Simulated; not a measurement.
# CHNS3: a spread of methods and bases

How do the results and run time of CHNS3 respond when the settings are drawn wide?

The runs use an electronic-structure code, Gaussian basis; the settings change from run to run.

### Step 1. The geometry

An earlier PBE0-D4 in a triple-zeta def2 set relaxation fixed the geometry.

6 atoms, charge 0, spin multiplicity 1.

Atoms are counted from 1 here; the program's logs count them from 0.

Bond lengths: N1–C2 1.251 Å, N1–H6 1.016 Å, C2–S3 1.771 Å, C2–S5 1.760 Å, S3–S4 2.090 Å, S4–S5 2.097 Å. Angles: C2–N1–H6 114.9°, N1–C2–S3 132.4°, N1–C2–S5 123.9°, S3–C2–S5 103.7°, C2–S3–S4 86.5°, S3–S4–S5 83.1°, C2–S5–S4 86.6°.

Coordinates:

```mol
CHNS3
  3D, bonds by distance, orders not assigned

  6  6  0  0  0  0  0  0  0  0999 V2000
   -0.3162    1.4032    0.5928 N   0  0
   -0.0477    0.3106    0.0463 C   0  0
    0.0307   -1.3468    0.6662 S   0  0
    0.5470   -1.9146   -1.2776 S   0  0
    0.3616    0.1390   -1.6571 S   0  0
   -0.5333    1.3446    1.5832 H   0  0
  1  2  8  0
  2  3  8  0
  3  4  8  0
  4  5  8  0
  1  6  8  0
  2  5  8  0
M  END
```

### Step 2. B97M-V/cc-pVDZ

Options: finite nuclei.

File in.yaml:

```yaml
crystal:
  periodic: [false, false, false]
  atoms:
    - {symbol: N, position_ang: [-0.316206, 1.403177, 0.592781]}
    - {symbol: C, position_ang: [-0.047739, 0.310641, 0.046347]}
    - {symbol: S, position_ang: [0.030671, -1.346826, 0.666193]}
    - {symbol: S, position_ang: [0.547018, -1.914560, -1.277606]}
    - {symbol: S, position_ang: [0.361640, 0.138967, -1.657148]}
    - {symbol: H, position_ang: [-0.533284, 1.344603, 1.583233]}
basis:
  gaussian: {orbitals: cc-pVDZ, nuclear_model: gaussian}
hamiltonian: {xc: {name: B97M-V}}
```

The run is started by

```
dft run in.yaml --threads 2 --pin off --events-out ev --progress --plain --max-ram 4352MiB
```

Output:

```text
Functional definition: B97M-V
  name "B97M-V"
  cite "Mardirossian & Head-Gordon, J. Chem. Phys. 142, 074111 (2015) doi:10.1063/1.4907719"
  cite "Becke, J. Chem. Phys. 107, 8554 (1997) doi:10.1063/1.475007"
  cite "Vydrov & Van Voorhis, J. Chem. Phys. 133, 244103 (2010) doi:10.1063/1.3521275"
  # Of w^i u^j: cxij and so on, Table III.
  parameter cx00 = 1.000
  parameter cx01 = 1.308
  parameter cx02 = 1.901
  parameter cx10 = 0.416
  parameter cx11 = 3.070
  parameter css00 = 1.000
  parameter css02 = -1.855
  parameter css10 = -5.668
  parameter css32 = -20.497
  parameter css42 = -20.364
  parameter cos00 = 1.000
  parameter cos01 = 1.573
  parameter cos03 = -6.298
  parameter cos10 = 2.535
  parameter cos32 = -6.427
  parameter b = 6.0
  parameter c = 0.01
  gx(w, u) = cx00 + cx01*u + cx02*u^2 + (cx10 + cx11*u)*w
  gss(w, u) = css00 + css02*u^2 + css10*w + (css32*w^3 + css42*w^4)*u^2
  gos(w, u) = cos00 + cos01*u + cos03*u^3 + cos10*w + cos32*w^3*u^2
  exchange = spin_sum(e_x_unif_s*gx(b97_w, b97_u_x))
  correlation = spin_sum(e_c_pw_mod_same_spin*gss(b97_w, b97_u_same))
      + integral(e_c_pw_mod_opposite_spin*gos(b97_w_opposite, b97_u_opposite)) + vv10(b, c)
1189 factors; their error is unknown
mean field evaluation 1: about -35031.9747 eV, gradient 5.9e1 eV
mean field evaluation 2: about -34887.2242 eV, gradient 1.7e2 eV
mean field evaluation 4: about -35038.8746 eV, gradient 2.3e1 eV
mean field evaluation 8: about -35040.3469 eV, gradient 2.2e-1 eV
mean field evaluation 16: about -35040.2947 eV, gradient 2.5e-4 eV
mean field -35040.29466575 eV, -1287.7070778015 hartree, gradient 7.9e-5 eV, S^2 0.000000; 0 other end points of the search recorded, 0 dependent functions left out
reference -35040.29470497 eV, -1287.7070792429 hartree; 31, 31 occupied and 56, 56 virtual orbitals, 1189 factors
Total energy: -35040.29470497 eV, -1287.7070792429 hartree
```

Run time: 6 s. Hardware: 2 threads of Arm Neoverse V2, shared host.

### Step 3. RPBE/cc-pVTZ-DK

Options: unrestricted orbitals, D3(BJ) with three-body dispersion, high accuracy.

in.yaml: that of step 2 with these lines changed.

```diff
@@ -10,3 +10,5 @@
 basis:
-  gaussian: {orbitals: cc-pVDZ, nuclear_model: gaussian}
-hamiltonian: {xc: {name: B97M-V}}
+  gaussian: {orbitals: cc-pVTZ-DK}
+magnetization: {spin_polarized: true, initial_magnetization: 0}
+hamiltonian: {xc: {name: RPBE}, dispersion: d3bjatm}
+accuracy: high
```

Launched as before.

Output, shortened:

```text
Functional definition: RPBE
  name "RPBE"
  cite "Hammer, Hansen & Nørskov, Phys. Rev. B 59, 7413 (1999) doi:10.1103/PhysRevB.59.7413"
  cite "Perdew, Burke & Ernzerhof, Phys. Rev. Lett. 77, 3865 (1996) doi:10.1103/PhysRevLett.77.3865"
[...]
3044 factors; integrals over basis functions are off by at most 3.6e-9 eV
[...]
mean field -35138.66597170 eV, -1291.3221566167 hartree, gradient 6.1e-8 eV, S^2 0.000000; 1 other end points of the search recorded, 0 dependent functions left out
reference -35138.66597457 eV, -1291.3221567221 hartree; 31, 31 occupied and 145, 145 virtual orbitals, 3044 factors
Total energy: -35140.33446357 eV, -1291.3834725619 hartree
Relativity: scalar
```

Run time: 16 s. Hardware: 2 threads of Arm Neoverse V2, shared host; peak memory 0.84 GiB.

⟨S²⟩ 0.000.

### Step 4. PBE0/6-31G

Options: charge -1, multiplicity 2, the search for lower states set to full.

in.yaml: that of step 3 with these lines changed.

```diff
@@ -10,5 +10,7 @@
 basis:
-  gaussian: {orbitals: cc-pVTZ-DK}
-magnetization: {spin_polarized: true, initial_magnetization: 0}
-hamiltonian: {xc: {name: RPBE}, dispersion: d3bjatm}
-accuracy: high
+  gaussian: {orbitals: 6-31G}
+total_charge: -1
+magnetization: {spin_polarized: true, initial_magnetization: 1}
+hamiltonian: {xc: {name: PBE0}}
+scf: {lower_state_search: full}
+output: {forces: true}
```

The command is unchanged.

Output, shortened:

```text
Functional definition: PBE0
  name "PBE0"
  cite "Adamo & Barone, J. Chem. Phys. 110, 6158 (1999) doi:10.1063/1.478522"
  cite "Perdew, Burke & Ernzerhof, Phys. Rev. Lett. 77, 3865 (1996) doi:10.1103/PhysRevLett.77.3865"
  parent pbe
[...]
719 factors; integrals over basis functions are off by at most 2.3e-4 eV
[...]
mean field -35029.21324540 eV, -1287.2998431149 hartree, gradient 1.9e-5 eV, S^2 0.753782; 5 other end points of the search recorded, 0 dependent functions left out
[...]
reference -35029.21326634 eV, -1287.2998438844 hartree; 32, 31 occupied and 27, 28 virtual orbitals, 719 factors
Total energy: -35029.21326634 eV, -1287.2998438844 hartree
Atom 0 at    -0.316206     1.403177     0.592781 Å, force    -0.340726     1.516582     0.617726 eV/Å
Atom 1 at    -0.047739     0.310641     0.046347 Å, force     0.169431    -0.673004    -0.354345 eV/Å
Atom 2 at     0.030671    -1.346826     0.666193 Å, force    -1.528723    -0.934971     7.278594 eV/Å
Atom 3 at     0.547018    -1.914560    -1.277606 Å, force     1.481666    -4.556070    -3.873037 eV/Å
Atom 4 at     0.361640     0.138967    -1.657148 Å, force     0.295422     4.671808    -4.022578 eV/Å
Atom 5 at    -0.533284     1.344603     1.583233 Å, force    -0.077070    -0.024345     0.353641 eV/Å
Dipole moment:    -0.052758    -0.039260     0.255279 e Å
```

Wall time 4.8 s (2 threads of Arm Neoverse V2, shared host).

Largest force 7.496 eV/Å, ⟨S²⟩ 0.754.

### Step 5. r2SCAN50/STO-3G

Options: multiplicity 3, atoms shaken by 0.15 Å.

File in.yaml:

```yaml
crystal:
  periodic: [false, false, false]
  atoms:
    - {symbol: N, position_ang: [-0.301842, 1.490036, 0.655367]}
    - {symbol: C, position_ang: [0.138201, 0.126500, 0.314582]}
    - {symbol: S, position_ang: [-0.009179, -1.030300, 0.655063]}
    - {symbol: S, position_ang: [0.534576, -2.124361, -1.362475]}
    - {symbol: S, position_ang: [0.121763, 0.178647, -1.525580]}
    - {symbol: H, position_ang: [-0.528418, 1.315087, 1.700392]}
basis:
  gaussian: {orbitals: STO-3G}
magnetization: {spin_polarized: true, initial_magnetization: 2}
hamiltonian: {xc: {name: r2SCAN50}}
```

Launched as before.

Output, shortened:

```text
Functional definition: r2SCAN50
  name "r2SCAN50"
  cite "Bursch, Neugebauer, Ehlert & Grimme, J. Chem. Phys. 156, 134105 (2022) doi:10.1063/5.0086040"
  cite "Furness, Kaplan, Ning, Perdew & Sun, J. Phys. Chem. Lett. 11, 8208 (2020) doi:10.1021/acs.jpclett.0c02405"
  cite "Furness, Kaplan, Ning, Perdew & Sun, J. Phys. Chem. Lett. 11, 9248 (2020) doi:10.1021/acs.jpclett.0c03077"
  parent r2scan
[...]
446 factors; integrals over basis functions are off by at most 2.6e-5 eV
[...]
mean field -34641.06802731 eV, -1273.0357694444 hartree, gradient 2.5e-5 eV, S^2 2.042695; 4 other end points of the search recorded, 0 dependent functions left out
reference -34641.06802987 eV, -1273.0357695384 hartree; 32, 30 occupied and 6, 8 virtual orbitals, 446 factors
Total energy: -34641.06802987 eV, -1273.0357695384 hartree
```

It took 3.3 s on 2 threads of Arm Neoverse V2, shared host.

⟨S²⟩ 2.043.

### Step 6. wB97M-V/STO-3G

Set apart from the defaults: a grid of angular degree 47.

File in.yaml:

```yaml
crystal:
  periodic: [false, false, false]
  atoms:
    - {symbol: N, position_ang: [-0.316206, 1.403177, 0.592781]}
    - {symbol: C, position_ang: [-0.047739, 0.310641, 0.046347]}
    - {symbol: S, position_ang: [0.030671, -1.346826, 0.666193]}
    - {symbol: S, position_ang: [0.547018, -1.914560, -1.277606]}
    - {symbol: S, position_ang: [0.361640, 0.138967, -1.657148]}
    - {symbol: H, position_ang: [-0.533284, 1.344603, 1.583233]}
basis:
  gaussian: {orbitals: STO-3G, final_grid: {core_spheres: 20, valence_spheres: 16, degree: 47}}
hamiltonian: {xc: {name: wB97M-V}}
output: {forces: true}
```

The command is unchanged.

Output, shortened:

```text
Functional definition: wB97M-V
  name "wB97M-V"
  cite "Mardirossian & Head-Gordon, J. Chem. Phys. 144, 214110 (2016) doi:10.1063/1.4952647"
  cite "Becke, J. Chem. Phys. 107, 8554 (1997) doi:10.1063/1.475007"
  cite "Vydrov & Van Voorhis, J. Chem. Phys. 133, 244103 (2010) doi:10.1063/1.3521275"
  # Of w^i u^j: cxij and so on, Table III.
[...]
  gx(w, u) = 1 - cx + cx01*u + cx10*w
  gss(w, u) = css00 + css04*u^4 + css10*w + css20*w^2 + css43*w^4*u^3
  gos(w, u) = cos00 + cos10*w + (cos20 + cos21*u)*w^2 + (cos60 + cos61*u)*w^6
[...]
      + integral(e_c_pw_mod_opposite_spin*gos(b97_w_opposite, b97_u_opposite)) + vv10(b, c)
446 factors; integrals over basis functions are off by at most 2.3e-5 eV
172 factors; integrals over basis functions are off by at most 6.4e-7 eV
[...]
mean field -34659.30306682 eV, -1273.7058947862 hartree, gradient 5.5e-5 eV, S^2 0.000000; 0 other end points of the search recorded, 0 dependent functions left out
[...]
reference -34659.30308733 eV, -1273.7058955401 hartree; 31, 31 occupied and 7, 7 virtual orbitals, 446 factors
Total energy: -34659.30308733 eV, -1273.7058955401 hartree
Atom 0 at    -0.316206     1.403177     0.592781 Å, force    -0.261931     3.636738    -0.964092 eV/Å
Atom 1 at    -0.047739     0.310641     0.046347 Å, force     0.487206    -2.554436    -0.658639 eV/Å
Atom 2 at     0.030671    -1.346826     0.666193 Å, force    -0.228213    -0.816040     1.480626 eV/Å
Atom 3 at     0.547018    -1.914560    -1.277606 Å, force     0.214143    -0.723121    -0.522209 eV/Å
Atom 4 at     0.361640     0.138967    -1.657148 Å, force     0.218769     0.922625    -1.501106 eV/Å
Atom 5 at    -0.533284     1.344603     1.583233 Å, force    -0.429974    -0.465766     2.165420 eV/Å
Dipole moment:     0.016490    -0.322604     0.115235 e Å
```

Wall time 2.9 s (2 threads of Arm Neoverse V2, shared host).

Largest force 3.771 eV/Å, dipole 1.65 D.

### Step 7. wB97M-V/cc-pVTZ

Set apart from the defaults: atoms shaken by 0.03 Å.

File in.yaml:

```yaml
crystal:
  periodic: [false, false, false]
  atoms:
    - {symbol: N, position_ang: [-0.376444, 1.339376, 0.613683]}
    - {symbol: C, position_ang: [-0.078425, 0.309525, 0.061518]}
    - {symbol: S, position_ang: [0.019659, -1.297886, 0.692292]}
    - {symbol: S, position_ang: [0.463559, -1.901716, -1.239548]}
    - {symbol: S, position_ang: [0.390941, 0.196462, -1.646281]}
    - {symbol: H, position_ang: [-0.572293, 1.339014, 1.502605]}
basis:
  gaussian: {orbitals: cc-pVTZ}
hamiltonian: {xc: {name: wB97M-V}}
output: {forces: true}
```

The command is unchanged.

Output, shortened:

```text
Functional definition: wB97M-V
  name "wB97M-V"
  cite "Mardirossian & Head-Gordon, J. Chem. Phys. 144, 214110 (2016) doi:10.1063/1.4952647"
  cite "Becke, J. Chem. Phys. 107, 8554 (1997) doi:10.1063/1.475007"
  cite "Vydrov & Van Voorhis, J. Chem. Phys. 133, 244103 (2010) doi:10.1063/1.3521275"
  # Of w^i u^j: cxij and so on, Table III.
[...]
  gx(w, u) = 1 - cx + cx01*u + cx10*w
  gss(w, u) = css00 + css04*u^4 + css10*w + css20*w^2 + css43*w^4*u^3
  gos(w, u) = cos00 + cos10*w + (cos20 + cos21*u)*w^2 + (cos60 + cos61*u)*w^6
[...]
      + integral(e_c_pw_mod_opposite_spin*gos(b97_w_opposite, b97_u_opposite)) + vv10(b, c)
1224 factors; their error is unknown
218 factors; integrals over basis functions are off by at most 9.7e-6 eV
[...]
mean field -35048.01949615 eV, -1287.9909600828 hartree, gradient 5.5e-5 eV, S^2 0.000000; 0 other end points of the search recorded, 0 dependent functions left out
[...]
reference -35048.01953308 eV, -1287.9909614396 hartree; 31, 31 occupied and 145, 145 virtual orbitals, 1224 factors
Total energy: -35048.01953308 eV, -1287.9909614396 hartree
Atom 0 at    -0.376444     1.339376     0.613683 Å, force     0.617169     3.197987    -4.701776 eV/Å
Atom 1 at    -0.078425     0.309525     0.061518 Å, force     0.603742    -1.450480    -1.396835 eV/Å
Atom 2 at     0.019659    -1.297886     0.692292 Å, force    -0.013757    -1.097692     0.759458 eV/Å
Atom 3 at     0.463559    -1.901716    -1.239548 Å, force     0.217288     0.019040    -0.751759 eV/Å
Atom 4 at     0.390941     0.196462    -1.646281 Å, force    -0.012419    -0.576119    -0.025329 eV/Å
Atom 5 at    -0.572293     1.339014     1.502605 Å, force    -1.412023    -0.092736     6.116242 eV/Å
Dipole moment:    -0.007872    -0.181918     0.180934 e Å
```

It took 13 s on 2 threads of Arm Neoverse V2, shared host; peak memory 0.59 GiB.

Largest force 6.278 eV/Å, dipole 1.23 D.

### Step 8. SVWN5/def2-TZVPP

Options: high accuracy.

File in.yaml:

```yaml
crystal:
  periodic: [false, false, false]
  atoms:
    - {symbol: N, position_ang: [-0.316206, 1.403177, 0.592781]}
    - {symbol: C, position_ang: [-0.047739, 0.310641, 0.046347]}
    - {symbol: S, position_ang: [0.030671, -1.346826, 0.666193]}
    - {symbol: S, position_ang: [0.547018, -1.914560, -1.277606]}
    - {symbol: S, position_ang: [0.361640, 0.138967, -1.657148]}
    - {symbol: H, position_ang: [-0.533284, 1.344603, 1.583233]}
basis:
  gaussian: {orbitals: def2-TZVPP}
hamiltonian: {xc: {name: SVWN5}}
accuracy: high
output: {forces: true}
```

Same command.

Output, shortened:

```text
Functional definition: SVWN5
  name "SVWN5"
  cite "Dirac, Proc. Camb. Phil. Soc. 26, 376 (1930) doi:10.1017/S0305004100016108"
  cite "Slater, Phys. Rev. 81, 385 (1951) doi:10.1103/PhysRev.81.385"
  cite "Vosko, Wilk & Nusair, Can. J. Phys. 58, 1200 (1980) doi:10.1139/p80-159"
[...]
3375 factors; integrals over basis functions are off by at most 8.9e-9 eV
[...]
mean field -34918.74169102 eV, -1283.2400883719 hartree, gradient 3.6e-8 eV, S^2 0.000000; 0 other end points of the search recorded, 0 dependent functions left out
[...]
reference -34918.74169380 eV, -1283.2400884739 hartree; 31, 31 occupied and 171, 171 virtual orbitals, 3375 factors
Total energy: -34918.74169380 eV, -1283.2400884739 hartree
Atom 0 at    -0.316206     1.403177     0.592781 Å, force     0.044261     0.051396    -0.224999 eV/Å
Atom 1 at    -0.047739     0.310641     0.046347 Å, force     0.103162    -0.287457    -0.286979 eV/Å
Atom 2 at     0.030671    -1.346826     0.666193 Å, force     0.000709     0.113944    -0.069377 eV/Å
Atom 3 at     0.547018    -1.914560    -1.277606 Å, force     0.003125    -0.030083     0.003613 eV/Å
Atom 4 at     0.361640     0.138967    -1.657148 Å, force    -0.040361     0.032574     0.158914 eV/Å
Atom 5 at    -0.533284     1.344603     1.583233 Å, force    -0.110895     0.119626     0.418828 eV/Å
Dipole moment:    -0.001825    -0.244410     0.150388 e Å
```

Wall time 12 s (2 threads of Arm Neoverse V2, shared host); peak memory 0.89 GiB.

Largest force 0.449 eV/Å, dipole 1.38 D.

### Step 9. BLYP/def2-TZVPD

Options: D3(BJ) with three-body dispersion.

in.yaml: that of step 8 with these lines changed.

```diff
@@ -10,5 +10,3 @@
 basis:
-  gaussian: {orbitals: def2-TZVPP}
-hamiltonian: {xc: {name: SVWN5}}
-accuracy: high
-output: {forces: true}
+  gaussian: {orbitals: def2-TZVPD}
+hamiltonian: {xc: {name: BLYP}, dispersion: d3bjatm}
```

The command is unchanged.

Output:

```text
Functional definition: BLYP
  name "BLYP"
  cite "Becke, Phys. Rev. A 38, 3098 (1988) doi:10.1103/PhysRevA.38.3098"
  cite "Lee, Yang & Parr, Phys. Rev. B 37, 785 (1988) doi:10.1103/PhysRevB.37.785"
  parameter beta = 0.0042
  parameter a = 0.04918
  parameter b = 0.132
  parameter c = 0.2533
  parameter d = 0.349
  exchange = b88_x(beta = beta)
  correlation = lyp_c(a = a, b = b, c = c, d = d)
1283 factors; their error is unknown
mean field evaluation 1: about -35030.7937 eV, gradient 9.3e1 eV
mean field evaluation 2: about -34688.2701 eV, gradient 2.4e2 eV
mean field evaluation 4: about -35044.2430 eV, gradient 4.8e1 eV
mean field evaluation 8: about -35050.0431 eV, gradient 1.8e0 eV
mean field evaluation 16: about -35050.0428 eV, gradient 5.2e-4 eV
mean field -35050.04282238 eV, -1288.0653159501 hartree, gradient 4.8e-5 eV, S^2 0.000000; 0 other end points of the search recorded, 0 dependent functions left out
reference -35050.04318974 eV, -1288.0653294505 hartree; 31, 31 occupied and 190, 190 virtual orbitals, 1283 factors
Total energy: -35050.57778604 eV, -1288.0849755022 hartree
```

It took 3.8 s on 2 threads of Arm Neoverse V2, shared host; peak memory 0.32 GiB.

### Step 10. r2SCANh/pcseg-2

Set apart from the defaults: unrestricted orbitals, density fitting with def2-universal-jkfit, D3(BJ) dispersion, relativity set to none.

in.yaml: that of step 9 with these lines changed.

```diff
@@ -10,3 +10,5 @@
 basis:
-  gaussian: {orbitals: def2-TZVPD}
-hamiltonian: {xc: {name: BLYP}, dispersion: d3bjatm}
+  gaussian: {orbitals: pcseg-2, fitting: {mean_field: def2-universal-jkfit}}
+magnetization: {spin_polarized: true, initial_magnetization: 0}
+hamiltonian: {xc: {name: r2SCANh}, dispersion: d3bj, pseudopotentials: {relativity: none}}
+output: {forces: true}
```

Launched as before.

Output, shortened:

```text
Warning: the engine holds no damping parameters fitted to this dispersion correction and functional, so the run takes those fitted to r2scanh beside the three-body term, which d3bj leaves out (hamiltonian.dispersion, under Limitations)
Functional definition: r2SCANh
  name "r2SCANh"
  cite "Bursch, Neugebauer, Ehlert & Grimme, J. Chem. Phys. 156, 134105 (2022) doi:10.1063/5.0086040"
  cite "Furness, Kaplan, Ning, Perdew & Sun, J. Phys. Chem. Lett. 11, 8208 (2020) doi:10.1021/acs.jpclett.0c02405"
  cite "Furness, Kaplan, Ning, Perdew & Sun, J. Phys. Chem. Lett. 11, 9248 (2020) doi:10.1021/acs.jpclett.0c03077"
  parent r2scan
[...]
554 factors; integrals over basis functions are off by at most 9.5e-1 eV
[...]
mean field -35046.94997704 eV, -1287.9516559801 hartree, gradient 4.9e-5 eV, S^2 0.000000; 0 other end points of the search recorded, 0 dependent functions left out
[...]
reference -35046.94998789 eV, -1287.9516563789 hartree; 31, 31 occupied and 145, 145 virtual orbitals, 554 factors
Total energy: -35047.01570807 eV, -1287.9540715510 hartree
Atom 0 at    -0.316206     1.403177     0.592781 Å, force    -0.031545     0.037686     0.116976 eV/Å
Atom 1 at    -0.047739     0.310641     0.046347 Å, force    -0.010478     0.042226     0.021649 eV/Å
Atom 2 at     0.030671    -1.346826     0.666193 Å, force    -0.021758    -0.081750     0.143546 eV/Å
Atom 3 at     0.547018    -1.914560    -1.277606 Å, force     0.033378    -0.132089    -0.070220 eV/Å
Atom 4 at     0.361640     0.138967    -1.657148 Å, force     0.007425     0.122834    -0.104195 eV/Å
Atom 5 at    -0.533284     1.344603     1.583233 Å, force     0.022979     0.011093    -0.107756 eV/Å
Dipole moment:    -0.002358    -0.255073     0.158945 e Å
```

Wall time 9.5 s (2 threads of Arm Neoverse V2, shared host); peak memory 0.41 GiB.

Largest force 0.167 eV/Å, dipole 1.44 D, ⟨S²⟩ 0.000.

### Step 11. All runs side by side

| level | charge | multiplicity | geometry | functions | energy (eV) | time |
| --- | --- | --- | --- | --- | --- | --- |
| B97M-V/cc-pVDZ | 0 | 1 | relaxed | 87 | -35040.295 | 6 s |
| RPBE/cc-pVTZ-DK | 0 | 1 | relaxed | 176 | -35140.334 | 16 s |
| PBE0/6-31G | -1 | 2 | relaxed | 59 | -35029.213 | 4.8 s |
| r2SCAN50/STO-3G | 0 | 3 | shaken | 38 | -34641.068 | 3.3 s |
| wB97M-V/STO-3G | 0 | 1 | relaxed | 38 | -34659.303 | 2.9 s |
| wB97M-V/cc-pVTZ | 0 | 1 | shaken | 176 | -35048.020 | 13 s |
| SVWN5/def2-TZVPP | 0 | 1 | relaxed | 202 | -34918.742 | 12 s |
| BLYP/def2-TZVPD | 0 | 1 | relaxed | 221 | -35050.578 | 3.8 s |
| r2SCANh/pcseg-2 | 0 | 1 | relaxed | 176 | -35047.016 | 9.5 s |

### Step 12. Summary of results

| quantity | value |
| --- | --- |
| runs | 9 |
| quickest | wB97M-V/STO-3G, 2.9 s |
| slowest | RPBE/cc-pVTZ-DK, 16 s |
| spread of total energies, same state and geometry | 481.0 eV |
| dipole, same state and geometry | 1.38 to 1.65 D |

**Reading.** Run time spans a factor of 6, from wB97M-V/STO-3G to RPBE/cc-pVTZ-DK. The jobs differ in tasks and options as well as level. Total energies at one charge and spin differ by 481 eV between levels, so only differences within one level mean anything. Some of these runs are scalar-relativistic and others not, which shifts the totals of all-electron atoms past neon by eV; core potentials, where a basis has them, take the core out of the total altogether. At the PBE0-D4/def2-TZVP geometry and in the same state, runs without warnings or point charges leave forces up to 3.77 eV/Å (wB97M-V/STO-3G), against 6.3 eV/Å where the atoms were moved. At that geometry and state the dipole changes by 20 % between the lowest and highest value.
